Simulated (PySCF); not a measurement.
`C`: ΔSCF against reference XPS values

Measured values to reproduce (core binding energies): C 1s of C1 290.80 eV [3]; C 1s of C1 290.83 eV [4]; C 1s of C1 290.84 eV [5]; C 1s of C1 290.84 eV [6]; C 1s of C1 290.84 eV [7]; C 1s of C1 290.84 eV [8]; C 1s of C1 290.91 eV [10]. Sources and the comparison follow the method.

Species: CH₄.
Cartesian coordinates in Å at the PBE0-D3(BJ)/def2-SVP level; atoms count from 1:
```xyz
5
CH4 angstrom
C      0.0000    0.0000    0.0000
H     -0.7161   -0.2856   -0.7819
H      0.1178    1.0917    0.0073
H     -0.3723   -0.3345    0.9774
H      0.9707   -0.4714   -0.2028
```

Method used: PySCF, delta-SCF UKS SCAN, pcX-2 on the ionised atom, pcseg-1 elsewhere, spin-free X2C. Vertical ΔSCF values, vacuum level as zero.

| atom | environment | level | this calculation (eV) | reference (eV) | difference (eV) | source |
| --- | --- | --- | --- | --- | --- | --- |
| C1 | methane carbon | C 1s | 290.86 | 290.71 | +0.15 | [1] |
| C1 | methane carbon | C 1s | 290.86 | 290.77 | +0.09 | [2] |
| C1 | methane carbon | C 1s | 290.86 | 290.80 | +0.06 | [3] |
| C1 | methane carbon | C 1s | 290.86 | 290.83 | +0.03 | [4] |
| C1 | methane carbon | C 1s | 290.86 | 290.84 | +0.02 | [5] |
| C1 | methane carbon | C 1s | 290.86 | 290.84 | +0.02 | [6] |
| C1 | methane carbon | C 1s | 290.86 | 290.84 | +0.02 | [7] |
| C1 | methane carbon | C 1s | 290.86 | 290.84 | +0.02 | [8] |
| C1 | methane carbon | C 1s | 290.86 | 290.85 | +0.01 | [9] |
| C1 | methane carbon | C 1s | 290.86 | 290.91 | -0.05 | [10] |
| C1 | methane carbon | C 1s | 290.86 | 292.08 | -1.22 | [11] |

[1] computed, CVS-FCI/ACVQZ, gas; Reference energies for non-relativistic core ionization potentials, arXiv:2604.05920 Note: vertical, non-relativistic; basis ACVQZ (aug-cc-pCVXZ family as the paper defines it).
[2] computed, CVS-ΔCCSD(T)+ΔCVS, SFX2C-1e, CBS(cc-pCVXZ, X=T,Q,5), gas; Zheng, Zhang, Jin, Southworth, Cheng, Phys. Chem. Chem. Phys. 2022, 24, 13587
[3] measured, gas; Besley, J. Chem. Theory Comput. 2021, 17, 3644 (DFT calculations of core-electron binding energies at the K-edge of heavier elements)
[4] measured, gas; Arias-Martinez, Cunha, Oosterbaan, Lee, Head-Gordon, Phys. Chem. Chem. Phys. 2022, 24, 20728 (arXiv:2204.13056)
[5] measured, gas; Wang, Chong, Molecules 2025, 30, 2887 (The role of exchange energy in modeling core-electron binding energies of strongly polar bonds) Note: vertical.
[6] measured, gas; CORE65 (Golze, Keller, Rinke, J. Phys. Chem. Lett. 2020, 11, 1840), as tabulated in Jana, Herbert, J. Chem. Phys. 2023, 158, 094111, SI
[7] measured, gas; Reference energies for non-relativistic core ionization potentials, arXiv:2604.05920
[8] measured, gas; Thomas, Saethre, Boerve, Bozek, Huttula, Kukk, J. Phys. Chem. A 2004, 108, 4983 (carbon 1s photoelectron spectroscopy of halomethanes) Note: vertical.
[9] computed, CVS-FCI/ACVTZ, gas; Reference energies for non-relativistic core ionization potentials, arXiv:2604.05920 Note: vertical, non-relativistic; basis ACVTZ (aug-cc-pCVXZ family as the paper defines it).
[10] measured, gas; Zheng, Zhang, Jin, Southworth, Cheng, Phys. Chem. Chem. Phys. 2022, 24, 13587
[11] computed, CVS-FCI/ACVDZ, gas; Reference energies for non-relativistic core ionization potentials, arXiv:2604.05920 Note: vertical, non-relativistic; basis ACVDZ (aug-cc-pCVXZ family as the paper defines it).

Question: How far is it from the measured entries?

Answer: Over the 4 different measured values (1 distinct line) the mean signed difference is +0.02 eV, the mean unsigned one 0.04 eV and the largest 0.06 eV; the computed references in the table aren't counted. The calculation is vertical and has no vibrational structure, and measured positions depend on the energy calibration.

Isolated species at its PBE0-D3(BJ)/def2-SVP geometry, gas phase.

The run took 1.2 s on an x86-64 server with one thread, on a shared host.
